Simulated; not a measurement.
# NaB+ (doublet): PBE, BLYP, r2SCAN, B97M-V, PBE0, B3LYP, wB97M-V, B2PLYP over vertical gaps between states, def2-QZVPP

How well do these functionals follow the top wave-function level for NaB+ (doublet) over vertical gaps between states?

Program: an electronic-structure code, Gaussian basis. Level of theory: def2-QZVPP, all electrons in the functionals, frozen cores in the correlation of double hybrids and RPA. These are calculated values, not measurements.

Plan: PBE, BLYP, r2SCAN, B97M-V, PBE0, B3LYP, wB97M-V, B2PLYP, at charge 1, doublet; charge 1, quartet.

## 1. The geometry

The geometry is a PBE0/def2-TZVP stationary point (not a proven minimum).

2 atoms, charge 1, spin multiplicity 2.

Atoms are counted from 1 here; the program's logs count them from 0.

Bond lengths: B1–Na2 2.860 Å.

As a file:

```xyz
2
BNa
B     0.0000    0.0000    0.0000
Na    0.0000    0.0000    2.8604
```

No dispersion term is added; B97M-V, wB97M-V hold VV10 nonlocal correlation. B3LYP takes the VWN-RPA correlation.

The geometry shown and the zero of energy belong to the point charge 1, doublet. The yardstick, UCCSD(T), and other wave-function levels (R restricted, U unrestricted, valence and pair active spaces) come from earlier runs.

## 2. PBE, charge 1, doublet

in.yaml reads:

```yaml
crystal:
  periodic: [false, false, false]
  atoms:
    - {symbol: B, position_ang: [0.000000, 0.000000, 0.000000]}
    - {symbol: Na, position_ang: [0.000000, 0.000000, 2.860400]}
basis:
  gaussian: {orbitals: "def2-QZVPP.json"}
total_charge: 1
magnetization: {spin_polarized: true, initial_magnetization: 1}
hamiltonian: {xc: {name: PBE}}
output: {orbitals: {seedname: orbitals}}
```

Run with:

```sh
$ dft run in.yaml --threads 1 --pin off --events-out ev --progress --plain --max-ram 2393MiB
```

Standard output:

```text
Functional definition: PBE
  name "PBE"
  cite "Perdew, Burke & Ernzerhof, Phys. Rev. Lett. 77, 3865 (1996) doi:10.1103/PhysRevLett.77.3865"
  parent pbe
  parameter kappa = 0.804
  parameter beta = 0.06672455060314922
  exchange = pbe_x(kappa = kappa, mu = beta*pi^2/3)
  correlation = pbe_c(beta = beta)
536 factors; their error is unknown
mean field evaluation 1: about -5076.5062 eV, gradient 1.2e1 eV
mean field evaluation 2: about -5076.6409 eV, gradient 1.0e1 eV
mean field evaluation 4: about -5077.8446 eV, gradient 3.9e-1 eV
mean field evaluation 8: about -5077.8350 eV, gradient 1.0e-2 eV
mean field evaluation 16: about -5077.2897 eV, gradient 9.1e-2 eV
mean field evaluation 32: about -5077.4192 eV, gradient 4.8e0 eV
mean field -5077.83497583 eV, -186.6069934818 hartree, gradient 2.5e-5 eV, S^2 0.753111; 4 other end points of the search recorded, 0 dependent functions left out
reference -5077.83502315 eV, -186.6069952204 hartree; 8, 7 occupied and 107, 108 virtual orbitals, 536 factors
Total energy: -5077.83502315 eV, -186.6069952204 hartree
```

Run time: 4.8 s. Hardware: 1 thread of Arm Neoverse V1, shared host.

From the report: ⟨S²⟩ of the determinant 0.753 (pure doublet: 0.75).

## 3. PBE, charge 1, quartet

Changes to in.yaml since step 2:

```diff
@@ -8,3 +8,3 @@
 total_charge: 1
-magnetization: {spin_polarized: true, initial_magnetization: 1}
+magnetization: {spin_polarized: true, initial_magnetization: 3}
 hamiltonian: {xc: {name: PBE}}
```

Same command.

Standard output:

```text
Functional definition: PBE
  name "PBE"
  cite "Perdew, Burke & Ernzerhof, Phys. Rev. Lett. 77, 3865 (1996) doi:10.1103/PhysRevLett.77.3865"
  parent pbe
  parameter kappa = 0.804
  parameter beta = 0.06672455060314922
  exchange = pbe_x(kappa = kappa, mu = beta*pi^2/3)
  correlation = pbe_c(beta = beta)
536 factors; their error is unknown
mean field evaluation 1: about -5072.8969 eV, gradient 1.2e1 eV
mean field evaluation 2: about -5073.0255 eV, gradient 1.0e1 eV
mean field evaluation 4: about -5074.2969 eV, gradient 2.5e-1 eV
mean field evaluation 8: about -5074.2867 eV, gradient 3.2e-3 eV
mean field evaluation 16: about -5074.2883 eV, gradient 2.9e-2 eV
mean field evaluation 32: about -5073.8171 eV, gradient 4.7e-1 eV
mean field -5074.28666884 eV, -186.4765956047 hartree, gradient 2.5e-5 eV, S^2 3.750010; 8 other end points of the search recorded, 0 dependent functions left out
reference -5074.28671945 eV, -186.4765974646 hartree; 9, 6 occupied and 106, 109 virtual orbitals, 536 factors
Total energy: -5074.28671945 eV, -186.4765974646 hartree
```

It took 7 s on 1 thread of Arm Neoverse V1, shared host.

From the report: ⟨S²⟩ of the determinant 3.750 (pure quartet: 3.75).

From charge 1, doublet: +3.548 eV.

## 4. BLYP, charge 1, doublet

Changes to in.yaml since step 3:

```diff
@@ -8,4 +8,3 @@
 total_charge: 1
-magnetization: {spin_polarized: true, initial_magnetization: 3}
-hamiltonian: {xc: {name: PBE}}
-output: {orbitals: {seedname: orbitals}}
+magnetization: {spin_polarized: true, initial_magnetization: 1}
+hamiltonian: {xc: {name: BLYP}}
```

Launched as before.

Standard output:

```text
Functional definition: BLYP
  name "BLYP"
  cite "Becke, Phys. Rev. A 38, 3098 (1988) doi:10.1103/PhysRevA.38.3098"
  cite "Lee, Yang & Parr, Phys. Rev. B 37, 785 (1988) doi:10.1103/PhysRevB.37.785"
  parameter beta = 0.0042
  parameter a = 0.04918
  parameter b = 0.132
  parameter c = 0.2533
  parameter d = 0.349
  exchange = b88_x(beta = beta)
  correlation = lyp_c(a = a, b = b, c = c, d = d)
536 factors; their error is unknown
mean field evaluation 1: about -5080.7126 eV, gradient 1.3e1 eV
mean field evaluation 2: about -5080.1898 eV, gradient 1.3e1 eV
mean field evaluation 4: about -5082.1665 eV, gradient 4.6e-1 eV
mean field evaluation 8: about -5082.1577 eV, gradient 1.3e-2 eV
mean field evaluation 16: about -5081.5023 eV, gradient 3.8e0 eV
mean field evaluation 32: about -5082.0373 eV, gradient 8.6e-1 eV
mean field -5082.15766646 eV, -186.7658494320 hartree, gradient 2.4e-5 eV, S^2 0.752652; 4 other end points of the search recorded, 0 dependent functions left out
reference -5082.15796474 eV, -186.7658603938 hartree; 8, 7 occupied and 107, 108 virtual orbitals, 536 factors
Total energy: -5082.15796474 eV, -186.7658603938 hartree
```

Run time: 6 s. Hardware: 1 thread of Arm Neoverse V1, shared host.

From the report: ⟨S²⟩ of the determinant 0.753 (pure doublet: 0.75).

## 5. BLYP, charge 1, quartet

Changes to in.yaml since step 4:

```diff
@@ -8,3 +8,3 @@
 total_charge: 1
-magnetization: {spin_polarized: true, initial_magnetization: 1}
+magnetization: {spin_polarized: true, initial_magnetization: 3}
 hamiltonian: {xc: {name: BLYP}}
```

Launched as before.

Standard output:

```text
Functional definition: BLYP
  name "BLYP"
  cite "Becke, Phys. Rev. A 38, 3098 (1988) doi:10.1103/PhysRevA.38.3098"
  cite "Lee, Yang & Parr, Phys. Rev. B 37, 785 (1988) doi:10.1103/PhysRevB.37.785"
  parameter beta = 0.0042
  parameter a = 0.04918
  parameter b = 0.132
  parameter c = 0.2533
  parameter d = 0.349
  exchange = b88_x(beta = beta)
  correlation = lyp_c(a = a, b = b, c = c, d = d)
536 factors; their error is unknown
mean field evaluation 1: about -5076.7225 eV, gradient 1.3e1 eV
mean field evaluation 2: about -5076.0710 eV, gradient 1.3e1 eV
mean field evaluation 4: about -5078.2511 eV, gradient 2.1e-1 eV
mean field evaluation 8: about -5078.2409 eV, gradient 6.7e-3 eV
mean field evaluation 16: about -5078.2426 eV, gradient 4.2e-2 eV
mean field evaluation 32: about -5077.7559 eV, gradient 5.8e-1 eV
mean field -5078.24089815 eV, -186.6219108517 hartree, gradient 3.2e-5 eV, S^2 3.750011; 6 other end points of the search recorded, 0 dependent functions left out
reference -5078.24123232 eV, -186.6219231324 hartree; 9, 6 occupied and 106, 109 virtual orbitals, 536 factors
Total energy: -5078.24123232 eV, -186.6219231324 hartree
```

Run time: 8.5 s. Hardware: 1 thread of Arm Neoverse V1, shared host.

From the report: ⟨S²⟩ of the determinant 3.750 (pure quartet: 3.75).

From charge 1, doublet: +3.917 eV.

## 6. r2SCAN, charge 1, doublet

Changes to in.yaml since step 5:

```diff
@@ -8,3 +8,3 @@
 total_charge: 1
-magnetization: {spin_polarized: true, initial_magnetization: 3}
-hamiltonian: {xc: {name: BLYP}}
+magnetization: {spin_polarized: true, initial_magnetization: 1}
+hamiltonian: {xc: {name: r2SCAN}}
```

Launched as before.

Standard output:

```text
Functional definition: r2SCAN
  name "r2SCAN"
  cite "Furness, Kaplan, Ning, Perdew & Sun, J. Phys. Chem. Lett. 11, 8208 (2020) doi:10.1021/acs.jpclett.0c02405"
  cite "Furness, Kaplan, Ning, Perdew & Sun, J. Phys. Chem. Lett. 11, 9248 (2020) doi:10.1021/acs.jpclett.0c03077"
  parent r2scan
  parameter k0 = 0.174
  parameter k1 = 0.065
  parameter a1 = 4.9479
  exchange = r2scan_x(k0 = k0, k1 = k1, a1 = a1)
  correlation = r2scan_c
536 factors; their error is unknown
mean field evaluation 1: about -5080.0344 eV, gradient 1.0e1 eV
mean field evaluation 2: about -5080.7857 eV, gradient 5.0e0 eV
mean field evaluation 4: about -5080.9757 eV, gradient 2.5e-1 eV
mean field evaluation 8: about -5080.9664 eV, gradient 4.2e-3 eV
mean field evaluation 16: about -5080.9664 eV, gradient 2.3e-5 eV
mean field evaluation 32: about -5080.2093 eV, gradient 5.6e0 eV
mean field -5080.96637536 eV, -186.7220702918 hartree, gradient 2.3e-5 eV, S^2 0.757674; 5 other end points of the search recorded, 0 dependent functions left out
reference -5080.96639178 eV, -186.7220708952 hartree; 8, 7 occupied and 107, 108 virtual orbitals, 536 factors
Total energy: -5080.96639178 eV, -186.7220708952 hartree
```

Run time: 15 s. Hardware: 1 thread of Arm Neoverse V1, shared host.

From the report: ⟨S²⟩ of the determinant 0.758 (pure doublet: 0.75).

## 7. r2SCAN, charge 1, quartet

Changes to in.yaml since step 6:

```diff
@@ -8,3 +8,3 @@
 total_charge: 1
-magnetization: {spin_polarized: true, initial_magnetization: 1}
+magnetization: {spin_polarized: true, initial_magnetization: 3}
 hamiltonian: {xc: {name: r2SCAN}}
```

The command is unchanged.

Standard output:

```text
Functional definition: r2SCAN
  name "r2SCAN"
  cite "Furness, Kaplan, Ning, Perdew & Sun, J. Phys. Chem. Lett. 11, 8208 (2020) doi:10.1021/acs.jpclett.0c02405"
  cite "Furness, Kaplan, Ning, Perdew & Sun, J. Phys. Chem. Lett. 11, 9248 (2020) doi:10.1021/acs.jpclett.0c03077"
  parent r2scan
  parameter k0 = 0.174
  parameter k1 = 0.065
  parameter a1 = 4.9479
  exchange = r2scan_x(k0 = k0, k1 = k1, a1 = a1)
  correlation = r2scan_c
536 factors; their error is unknown
mean field evaluation 1: about -5076.8691 eV, gradient 1.0e1 eV
mean field evaluation 2: about -5077.5957 eV, gradient 5.1e0 eV
mean field evaluation 4: about -5077.8031 eV, gradient 1.8e-1 eV
mean field evaluation 8: about -5077.7922 eV, gradient 1.6e-3 eV
mean field evaluation 16: about -5077.7935 eV, gradient 8.9e-2 eV
mean field evaluation 32: about -5077.3349 eV, gradient 6.5e-1 eV
mean field -5077.79219979 eV, -186.6054214913 hartree, gradient 2.3e-5 eV, S^2 3.750026; 9 other end points of the search recorded, 0 dependent functions left out
reference -5077.79221827 eV, -186.6054221702 hartree; 9, 6 occupied and 106, 109 virtual orbitals, 536 factors
Total energy: -5077.79221827 eV, -186.6054221702 hartree
```

It took 14 s on 1 thread of Arm Neoverse V1, shared host.

From the report: ⟨S²⟩ of the determinant 3.750 (pure quartet: 3.75).

From charge 1, doublet: +3.174 eV.

## 8. B97M-V, charge 1, doublet

Changes to in.yaml since step 7:

```diff
@@ -8,3 +8,3 @@
 total_charge: 1
-magnetization: {spin_polarized: true, initial_magnetization: 3}
-hamiltonian: {xc: {name: r2SCAN}}
+magnetization: {spin_polarized: true, initial_magnetization: 1}
+hamiltonian: {xc: {name: B97M-V}}
```

Launched as before.

Standard output, cut to the lines that bear on the results:

```text
Functional definition: B97M-V
  name "B97M-V"
  cite "Mardirossian & Head-Gordon, J. Chem. Phys. 142, 074111 (2015) doi:10.1063/1.4907719"
  cite "Becke, J. Chem. Phys. 107, 8554 (1997) doi:10.1063/1.475007"
  cite "Vydrov & Van Voorhis, J. Chem. Phys. 133, 244103 (2010) doi:10.1063/1.3521275"
  # Of w^i u^j: cxij and so on, Table III.
[...]
  gx(w, u) = cx00 + cx01*u + cx02*u^2 + (cx10 + cx11*u)*w
  gss(w, u) = css00 + css02*u^2 + css10*w + (css32*w^3 + css42*w^4)*u^2
  gos(w, u) = cos00 + cos01*u + cos03*u^3 + cos10*w + cos32*w^3*u^2
[...]
      + integral(e_c_pw_mod_opposite_spin*gos(b97_w_opposite, b97_u_opposite)) + vv10(b, c)
536 factors; their error is unknown
[...]
mean field -5081.51628109 eV, -186.7422789545 hartree, gradient 1.8e-5 eV, S^2 0.752171; 4 other end points of the search recorded, 0 dependent functions left out
reference -5081.51634921 eV, -186.7422814579 hartree; 8, 7 occupied and 107, 108 virtual orbitals, 536 factors
Total energy: -5081.51634921 eV, -186.7422814579 hartree
```

Run time: 18 s. Hardware: 1 thread of Arm Neoverse V1, shared host; peak memory 0.27 GiB.

From the report: ⟨S²⟩ of the determinant 0.752 (pure doublet: 0.75).

## 9. B97M-V, charge 1, quartet

Changes to in.yaml since step 8:

```diff
@@ -8,3 +8,3 @@
 total_charge: 1
-magnetization: {spin_polarized: true, initial_magnetization: 1}
+magnetization: {spin_polarized: true, initial_magnetization: 3}
 hamiltonian: {xc: {name: B97M-V}}
```

Same command.

Standard output, cut to the lines that bear on the results:

```text
Functional definition: B97M-V
  name "B97M-V"
  cite "Mardirossian & Head-Gordon, J. Chem. Phys. 142, 074111 (2015) doi:10.1063/1.4907719"
  cite "Becke, J. Chem. Phys. 107, 8554 (1997) doi:10.1063/1.475007"
  cite "Vydrov & Van Voorhis, J. Chem. Phys. 133, 244103 (2010) doi:10.1063/1.3521275"
  # Of w^i u^j: cxij and so on, Table III.
[...]
  gx(w, u) = cx00 + cx01*u + cx02*u^2 + (cx10 + cx11*u)*w
  gss(w, u) = css00 + css02*u^2 + css10*w + (css32*w^3 + css42*w^4)*u^2
  gos(w, u) = cos00 + cos01*u + cos03*u^3 + cos10*w + cos32*w^3*u^2
[...]
      + integral(e_c_pw_mod_opposite_spin*gos(b97_w_opposite, b97_u_opposite)) + vv10(b, c)
536 factors; their error is unknown
[...]
mean field -5077.80600347 eV, -186.6059287671 hartree, gradient 7.2e-6 eV, S^2 3.750079; 7 other end points of the search recorded, 0 dependent functions left out
reference -5077.80607193 eV, -186.6059312830 hartree; 9, 6 occupied and 106, 109 virtual orbitals, 536 factors
Total energy: -5077.80607193 eV, -186.6059312830 hartree
```

It took 35 s on 1 thread of Arm Neoverse V1, shared host; peak memory 0.26 GiB.

From the report: ⟨S²⟩ of the determinant 3.750 (pure quartet: 3.75).

From charge 1, doublet: +3.710 eV.

## 10. PBE0, charge 1, doublet

Changes to in.yaml since step 9:

```diff
@@ -8,3 +8,4 @@
 total_charge: 1
-magnetization: {spin_polarized: true, initial_magnetization: 3}
-hamiltonian: {xc: {name: B97M-V}}
+magnetization: {spin_polarized: true, initial_magnetization: 1}
+hamiltonian: {xc: {name: PBE0}}
+output: {orbitals: {seedname: orbitals}}
```

Same command.

Standard output:

```text
Functional definition: PBE0
  name "PBE0"
  cite "Adamo & Barone, J. Chem. Phys. 110, 6158 (1999) doi:10.1063/1.478522"
  cite "Perdew, Burke & Ernzerhof, Phys. Rev. Lett. 77, 3865 (1996) doi:10.1103/PhysRevLett.77.3865"
  parent pbe
  parameter a = 0.25
  parameter kappa = 0.804
  parameter beta = 0.06672455060314922
  exchange = (1 - a)*pbe_x(kappa = kappa, mu = beta*pi^2/3) + a*exact_x
  correlation = pbe_c(beta = beta)
536 factors; their error is unknown
mean field evaluation 1: about -5077.6153 eV, gradient 9.8e0 eV
mean field evaluation 2: about -5078.3424 eV, gradient 3.9e0 eV
mean field evaluation 4: about -5078.4442 eV, gradient 2.0e-1 eV
mean field evaluation 8: about -5078.4710 eV, gradient 3.8e-3 eV
mean field evaluation 16: about -5078.1342 eV, gradient 3.1e0 eV
mean field -5078.47102580 eV, -186.6303678869 hartree, gradient 1.9e-5 eV, S^2 0.754310; 1 other end points of the search recorded, 0 dependent functions left out
reference -5078.47105912 eV, -186.6303691113 hartree; 8, 7 occupied and 107, 108 virtual orbitals, 536 factors
Total energy: -5078.47105912 eV, -186.6303691113 hartree
```

It took 2.9 s on 1 thread of Arm Neoverse V1, shared host.

From the report: ⟨S²⟩ of the determinant 0.754 (pure doublet: 0.75).

## 11. PBE0, charge 1, quartet

Changes to in.yaml since step 10:

```diff
@@ -8,3 +8,3 @@
 total_charge: 1
-magnetization: {spin_polarized: true, initial_magnetization: 1}
+magnetization: {spin_polarized: true, initial_magnetization: 3}
 hamiltonian: {xc: {name: PBE0}}
```

Same command.

Standard output:

```text
Functional definition: PBE0
  name "PBE0"
  cite "Adamo & Barone, J. Chem. Phys. 110, 6158 (1999) doi:10.1063/1.478522"
  cite "Perdew, Burke & Ernzerhof, Phys. Rev. Lett. 77, 3865 (1996) doi:10.1103/PhysRevLett.77.3865"
  parent pbe
  parameter a = 0.25
  parameter kappa = 0.804
  parameter beta = 0.06672455060314922
  exchange = (1 - a)*pbe_x(kappa = kappa, mu = beta*pi^2/3) + a*exact_x
  correlation = pbe_c(beta = beta)
536 factors; their error is unknown
mean field evaluation 1: about -5074.1922 eV, gradient 9.2e0 eV
mean field evaluation 2: about -5074.8700 eV, gradient 3.5e0 eV
mean field evaluation 4: about -5074.9536 eV, gradient 1.4e-1 eV
mean field evaluation 8: about -5074.9806 eV, gradient 6.0e-4 eV
mean field evaluation 16: about -5074.9806 eV, gradient 1.6e-5 eV
mean field -5074.98061541 eV, -186.5020976710 hartree, gradient 1.6e-5 eV, S^2 3.750007; 1 other end points of the search recorded, 0 dependent functions left out
reference -5074.98065231 eV, -186.5020990270 hartree; 9, 6 occupied and 106, 109 virtual orbitals, 536 factors
Total energy: -5074.98065231 eV, -186.5020990270 hartree
```

It took 3.3 s on 1 thread of Arm Neoverse V1, shared host.

From the report: ⟨S²⟩ of the determinant 3.750 (pure quartet: 3.75).

From charge 1, doublet: +3.490 eV.

## 12. B3LYP, charge 1, doublet

Changes to in.yaml since step 11:

```diff
@@ -8,4 +8,3 @@
 total_charge: 1
-magnetization: {spin_polarized: true, initial_magnetization: 3}
-hamiltonian: {xc: {name: PBE0}}
-output: {orbitals: {seedname: orbitals}}
+magnetization: {spin_polarized: true, initial_magnetization: 1}
+hamiltonian: {xc: {name: B3LYP}}
```

Launched as before.

Standard output, cut to the lines that bear on the results:

```text
Functional definition: B3LYP
  name "B3LYP"
  cite "Stephens, Devlin, Chabalowski & Frisch, J. Phys. Chem. 98, 11623 (1994) doi:10.1021/j100096a001"
  cite "Becke, Phys. Rev. A 38, 3098 (1988) doi:10.1103/PhysRevA.38.3098"
  cite "Lee, Yang & Parr, Phys. Rev. B 37, 785 (1988) doi:10.1103/PhysRevB.37.785"
  cite "Vosko, Wilk & Nusair, Can. J. Phys. 58, 1200 (1980) doi:10.1139/p80-159"
[...]
536 factors; their error is unknown
[...]
mean field -5082.74981750 eV, -186.7876105815 hartree, gradient 1.4e-5 eV, S^2 0.753280; 1 other end points of the search recorded, 0 dependent functions left out
reference -5082.75003294 eV, -186.7876184988 hartree; 8, 7 occupied and 107, 108 virtual orbitals, 536 factors
Total energy: -5082.75003294 eV, -186.7876184988 hartree
```

Run time: 5.5 s. Hardware: 1 thread of Arm Neoverse V1, shared host.

From the report: ⟨S²⟩ of the determinant 0.753 (pure doublet: 0.75).

## 13. B3LYP, charge 1, quartet

Changes to in.yaml since step 12:

```diff
@@ -8,3 +8,3 @@
 total_charge: 1
-magnetization: {spin_polarized: true, initial_magnetization: 1}
+magnetization: {spin_polarized: true, initial_magnetization: 3}
 hamiltonian: {xc: {name: B3LYP}}
```

Same command.

Standard output, cut to the lines that bear on the results:

```text
Functional definition: B3LYP
  name "B3LYP"
  cite "Stephens, Devlin, Chabalowski & Frisch, J. Phys. Chem. 98, 11623 (1994) doi:10.1021/j100096a001"
  cite "Becke, Phys. Rev. A 38, 3098 (1988) doi:10.1103/PhysRevA.38.3098"
  cite "Lee, Yang & Parr, Phys. Rev. B 37, 785 (1988) doi:10.1103/PhysRevB.37.785"
  cite "Vosko, Wilk & Nusair, Can. J. Phys. 58, 1200 (1980) doi:10.1139/p80-159"
[...]
536 factors; their error is unknown
[...]
mean field -5078.90037979 eV, -186.6461463550 hartree, gradient 2.4e-5 eV, S^2 3.750011; 1 other end points of the search recorded, 0 dependent functions left out
reference -5078.90062383 eV, -186.6461553231 hartree; 9, 6 occupied and 106, 109 virtual orbitals, 536 factors
Total energy: -5078.90062383 eV, -186.6461553231 hartree
```

Run time: 4.8 s. Hardware: 1 thread of Arm Neoverse V1, shared host.

From the report: ⟨S²⟩ of the determinant 3.750 (pure quartet: 3.75).

From charge 1, doublet: +3.849 eV.

## 14. wB97M-V, charge 1, doublet

Changes to in.yaml since step 13:

```diff
@@ -8,3 +8,4 @@
 total_charge: 1
-magnetization: {spin_polarized: true, initial_magnetization: 3}
-hamiltonian: {xc: {name: B3LYP}}
+magnetization: {spin_polarized: true, initial_magnetization: 1}
+hamiltonian: {xc: {name: wB97M-V}}
+output: {orbitals: {seedname: orbitals}}
```

Launched as before.

Standard output, cut to the lines that bear on the results:

```text
Functional definition: wB97M-V
  name "wB97M-V"
  cite "Mardirossian & Head-Gordon, J. Chem. Phys. 144, 214110 (2016) doi:10.1063/1.4952647"
  cite "Becke, J. Chem. Phys. 107, 8554 (1997) doi:10.1063/1.475007"
  cite "Vydrov & Van Voorhis, J. Chem. Phys. 133, 244103 (2010) doi:10.1063/1.3521275"
  # Of w^i u^j: cxij and so on, Table III.
[...]
  gx(w, u) = 1 - cx + cx01*u + cx10*w
  gss(w, u) = css00 + css04*u^4 + css10*w + css20*w^2 + css43*w^4*u^3
  gos(w, u) = cos00 + cos10*w + (cos20 + cos21*u)*w^2 + (cos60 + cos61*u)*w^6
[...]
      + integral(e_c_pw_mod_opposite_spin*gos(b97_w_opposite, b97_u_opposite)) + vv10(b, c)
536 factors; their error is unknown
158 factors; integrals over basis functions are off by at most 8.9e-5 eV
[...]
mean field -5081.66109897 eV, -186.7476009136 hartree, gradient 2.0e-5 eV, S^2 0.750826; 1 other end points of the search recorded, 0 dependent functions left out
reference -5081.66114455 eV, -186.7476025886 hartree; 8, 7 occupied and 107, 108 virtual orbitals, 536 factors
Total energy: -5081.66114455 eV, -186.7476025886 hartree
```

Wall time 22 s (1 thread of Arm Neoverse V1, shared host); peak memory 0.33 GiB.

From the report: ⟨S²⟩ of the determinant 0.751 (pure doublet: 0.75).

(Part 1 of 2 ends here.)
